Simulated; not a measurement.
In PBE (plane waves, PAW), SnSe$_{2}$ in the CdI2 type structure (P-3m1) relaxes to a = 3.872 Å, c = 7.009 Å. Sn has 6 nearest neighbours from 2.75 Å (octahedral); Se has 3 nearest neighbours from 2.75 Å (trigonal pyramidal). Against the elements it lies at -0.34 eV/atom, with no fitted shifts.

It is gapped at this level: 0.69 eV (indirect).

Measured, for comparison: gap (eV) 0.98 [indirect; temperature not stated; as given in Joseph M. Gonzalez, Ivan I. Oleynik, Physical review. B. (2016), arXiv:1609.04381] against 0.69 (no spin–orbit coupling); c (Å) 6.140 [temperature not stated; as given in Joseph M. Gonzalez, Ivan I. Oleynik, Physical review. B. (2016), arXiv:1609.04381] against 7.009; ΔH_f (eV/atom) -0.43 [room temperature; 298 K; as given in Yubo Zhang, Daniil A. Kitchaev, Julia Yang et al., npj Computational Materials (2018), doi:10.1038/s41524-018-0065-z] against -0.34. The calculation is for a static lattice.

Symmetry was held in the PBE relaxation. The volume lies over 15 % above that of the usual cell of this phase: another minimum, or an error of the functional. A crystal of weakly bound layers computed without a dispersion correction: the cell and the soft elastic constants depend strongly on that. The references are the lowest solids computed at this level, not always the standard phases. Scalar-relativistic: spin–orbit coupling is off unless named, which matters more the heavier the elements.

Potentials: the earlier of the program's two PAW sets.
